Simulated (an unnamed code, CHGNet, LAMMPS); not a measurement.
## Equilibrium lattice constant a of antiferromagnetic bcc Cr: levels of theory against measurement

Reference value: 2.877 Å (measured, corrected for temperature and zero-point phonon effects; as tabulated in Levämäki et al. (2014), arXiv:1402.3671).

| level (code) | value (Å) |
|---|---|
| Lennard-Jones jacobson2022 (LAMMPS) | 2.879 |
| CHGNet 0.3.0 | 2.858 |
| LDA (unnamed code) | 2.789 |
| PBE (unnamed code) | … |
| PBEsol (unnamed code) | 2.815 |
| PBE-D3(BJ) (unnamed code) | … |
| r²SCAN (unnamed code) | … |
| r²SCAN+rVV10 (unnamed code) | 2.944 |
| B3LYP (VWN-RPA form) (unnamed code) | 3.057 |
| PBE0 (unnamed code) | 3.045 |
| r²SCAN0 (unnamed code) | … |
| r²SCANh (unnamed code) | 3.021 |

Problem. What belongs in the gaps?

Solution. 
- PBE (unnamed code), value (Å): 2.866
- PBE-D3(BJ) (unnamed code), value (Å): 2.829
- r²SCAN (unnamed code), value (Å): 2.961
- r²SCAN0 (unnamed code), value (Å): 3.074

Errors against the reference: Lennard-Jones jacobson2022 +0.07 %, CHGNet 0.3.0 -0.66 %, LDA -3.06 %, PBE -0.38 %, PBEsol -2.16 %, PBE-D3(BJ) -1.67 %, r²SCAN +2.92 %, r²SCAN+rVV10 +2.33 %, B3LYP (VWN-RPA form) +6.26 %, PBE0 +5.84 %, r²SCAN0 +6.85 %, r²SCANh +5.01 %.

Leaving aside Lennard-Jones jacobson2022 (doubt noted below): Closest of the ranked levels: PBE (-0.38 %). Farthest off among them: r²SCAN0 (+6.85 %). Within 1 %: CHGNet 0.3.0, PBE.

Spin-polarised runs: PBE (opposed moments), PBE-D3(BJ) (opposed moments), r²SCAN (opposed moments), r²SCAN+rVV10 (opposed moments), B3LYP (VWN-RPA form) (opposed moments), PBE0 (opposed moments), r²SCAN0 (opposed moments), r²SCANh (opposed moments). The crystal itself was run without spin with LDA, PBEsol; a magnetic state was not tried in these runs. Lennard-Jones jacobson2022: the pair potential was fitted to the lattice constant and cohesive energy (Morse: the bulk modulus too), so those matches are no test. Lennard-Jones jacobson2022: pair potentials favour close packing, so symmetry can be all that holds this lattice. PBE, PBE-D3(BJ), r²SCAN, r²SCAN+rVV10, B3LYP (VWN-RPA form), PBE0, r²SCAN0, r²SCANh: the commensurate order stands in for chromium's spin-density wave, and the size of the moments varies much between levels. PBE0 gives moments of about 3 μB per atom and opens a gap of 0.4 eV, while real chromium is a metal. B3LYP (VWN-RPA form), PBE0, r²SCAN0, r²SCANh: the cell's volume is over a tenth larger than the measured one, an overestimate that belongs to the antiferromagnetic state found at these levels. Cutoffs and k meshes differ between the levels. The unnamed code's density-functional and Hartree–Fock values are scalar-relativistic unless marked +SOC, with PAW data made under PBE.

Empirical potentials (Lennard-Jones jacobson2022) are fitted to chosen data: where that held the value shown, agreement is built in, and what lay outside the fit can be far off. Machine-learned potentials (CHGNet 0.3.0) are trained on DFT data: a solid inside that data is no test of them.

Differences are worked out from the printed values.
